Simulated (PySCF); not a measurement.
CH₃Cl, charge -1, doublet, at the geometry of the source list (a state made from the parent by changing its charge; the spin is typed, not shown lowest) (in this run its highest filled SCF level lies above zero, so its values depend strongly on the basis, on diffuse functions most of all); BLYP/def2-SV(P) (PySCF).

Input for PySCF:
```python
from pyscf import gto, scf, dft

mol = gto.M(
    atom='''
C    -0.14950000   -0.00800000   -0.00390000
Cl    1.62070000    0.08660000    0.04210000
H    -0.43590000   -0.64780000   -0.83250000
H    -0.49370000   -0.42530000    0.93700000
H    -0.54150000    0.99450000   -0.14280000
''',
    basis='def2-sv(p)',
    charge=-1,
    spin=1,
    verbose=4,
    symmetry=True,
)

mf = dft.UKS(mol)
mf.xc = 'blyp'
mf.kernel()
mf.analyze()
```

What the program printed (banner, timings and long lists left out):

```
PySCF version 2.14.0

[INPUT] verbose = 4
[INPUT] num. atoms = 5
[INPUT] num. electrons = 27
[INPUT] charge = -1
[INPUT] spin (= nelec alpha-beta = 2S) = 1
[INPUT] symmetry True subgroup None
[INPUT] Mole.unit = angstrom
[INPUT] Symbol           X                Y                Z      unit          X                Y                Z       unit  Magmom
[...]
nuclear repulsion = 51.5764877660015
point group symmetry = C1
symmetry origin: [0. 0. 0.]
symmetry axis x: [1. 0. 0.]
symmetry axis y: [0. 1. 0.]
symmetry axis z: [0. 0. 1.]
num. orbitals of irrep A = 38
number of shells = 20
number of NR pGTOs = 72
number of NR cGTOs = 38
basis = def2-sv(p)
ecp = {}

******** <class 'pyscf.dft.uks.UKS'> ********
method = UKS
initial guess = minao
damping factor = 0
level_shift factor = 0
DIIS = <class 'pyscf.scf.diis.CDIIS'>
diis_start_cycle = 1
diis_space = 8
diis_damp = 0
SCF conv_tol = 1e-09
SCF conv_tol_grad = None
SCF max_cycles = 50
direct_scf = True
direct_scf_tol = 1e-13
number electrons alpha = 14  beta = 13
XC library pyscf.dft.libxc version 7.1.2
    S. Lehtola, C. Steigemann, M. J. T. Oliveira, and M. A. L. Marques,  SoftwareX 7, 1–5 (2018)
XC functionals = blyp
    A. D. Becke,  Phys. Rev. A 38, 3098 (1988)
    C. Lee, W. Yang, and R. G. Parr,  Phys. Rev. B 37, 785 (1988)
    B. Miehlich, A. Savin, H. Stoll, and H. Preuss,  Chem. Phys. Lett. 157, 200 (1989)
radial grids:
    Treutler-Ahlrichs [JCP 102, 346 (1995); DOI:10.1063/1.469408] (M4) radial grids

becke partition: Becke, JCP 88, 2547 (1988); DOI:10.1063/1.454033
pruning grids: <function nwchem_prune>
grids dens level: 3
symmetrized grids: True
atomic radii adjust function: <function treutler_atomic_radii_adjust>
small_rho_cutoff = 0
Set gradient conv threshold to 3.16228e-05
tot grids = 62424
init E= -499.852398730355

cycle= 1 E= -499.620879357605  delta_E= 0.232  |g|= 0.429  |ddm|= 3.47
cycle= 2 E= -499.44509046361  delta_E= 0.176  |g|= 0.725  |ddm|=   16
cycle= 3 E= -499.753029526405  delta_E= -0.308  |g|= 0.11  |ddm|= 4.93
cycle= 4 E= -499.758412601125  delta_E= -0.00538  |g|= 0.0702  |ddm|= 1.36
cycle= 5 E= -499.761120303988  delta_E= -0.00271  |g|= 0.00896  |ddm|= 0.209
cycle= 6 E= -499.761165516277  delta_E= -4.52e-05  |g|= 0.00264  |ddm|= 0.0772
cycle= 7 E= -499.761169587007  delta_E= -4.07e-06  |g|= 0.000298  |ddm|= 0.00476
cycle= 8 E= -499.76116968053  delta_E= -9.35e-08  |g|= 6.06e-05  |ddm|= 0.0024
cycle= 9 E= -499.761169683945  delta_E= -3.41e-09  |g|= 1.43e-05  |ddm|= 0.000141
[...]
converged SCF energy = -499.761169684003  <S^2> = 0.75056044  2S+1 = 2.0005604
Total Energy =                        -499.761169684002596
[...]
[...]
To work with the spin densities directly, `use mulliken_meta_spin()` only printing them here.

 ** Mulliken spin pop alpha/beta on meta-lowdin orthogonal AOs **
 ** Mulliken Spin Density (per AO)  **
spin_pop of  0 C 1s        0.00001
spin_pop of  0 C 2s        0.25190
spin_pop of  0 C 3s        0.01396
spin_pop of  0 C 2px       0.03491
spin_pop of  0 C 2py      -0.00012
spin_pop of  0 C 2pz      -0.00019
spin_pop of  0 C 3px       0.00320
spin_pop of  0 C 3py       0.00041
spin_pop of  0 C 3pz       0.00040
spin_pop of  0 C 3dxy     -0.00007
spin_pop of  0 C 3dyz     -0.00006
spin_pop of  0 C 3dz^2     0.00046
spin_pop of  0 C 3dxz     -0.00007
spin_pop of  0 C 3dx2-y2    0.00145
spin_pop of  1 Cl 1s        0.00000
spin_pop of  1 Cl 2s       -0.00000
spin_pop of  1 Cl 3s        0.01125
spin_pop of  1 Cl 4s        0.00264
spin_pop of  1 Cl 2px       0.00000
spin_pop of  1 Cl 2py      -0.00000
spin_pop of  1 Cl 2pz      -0.00000
spin_pop of  1 Cl 3px       0.09812
spin_pop of  1 Cl 3py      -0.00031
spin_pop of  1 Cl 3pz      -0.00052
spin_pop of  1 Cl 4px       0.00188
spin_pop of  1 Cl 4py       0.00000
spin_pop of  1 Cl 4pz      -0.00000
spin_pop of  1 Cl 3dxy      0.00009
spin_pop of  1 Cl 3dyz      0.00000
spin_pop of  1 Cl 3dz^2     0.00228
spin_pop of  1 Cl 3dxz      0.00003
spin_pop of  1 Cl 3dx2-y2    0.00677
spin_pop of  2 H 1s        0.07336
spin_pop of  2 H 2s        0.11718
spin_pop of  3 H 1s        0.07335
spin_pop of  3 H 2s        0.11717
spin_pop of  4 H 1s        0.07335
spin_pop of  4 H 2s        0.11718
 ** Mulliken Spin Density (per atom)  **
spin density of  0 C =      0.30617
spin density of  1 Cl =      0.12223
spin density of  2 H =      0.19054
spin density of  3 H =      0.19052
spin density of  4 H =      0.19053
 ** Mulliken pop alpha/beta on meta-lowdin orthogonal AOs **
 ** Mulliken pop       alpha | beta **
[...]
In total            14.00000 | 13.00000
 ** Mulliken atomic charges   ( Nelec_alpha | Nelec_beta ) **
charge of  0C =     -0.38841  (     3.34729      3.04112 )
charge of  1Cl =     -0.30575  (     8.71399      8.59176 )
charge of  2H =     -0.10196  (     0.64625      0.45571 )
charge of  3H =     -0.10194  (     0.64623      0.45571 )
charge of  4H =     -0.10195  (     0.64624      0.45571 )

WARN: System has nonzero charge -1; the dipole moment is origin-dependent.
Location of origin: [0. 0. 0.]

Dipole moment(X, Y, Z, Debye): -0.68097, -0.03641, -0.01748
```
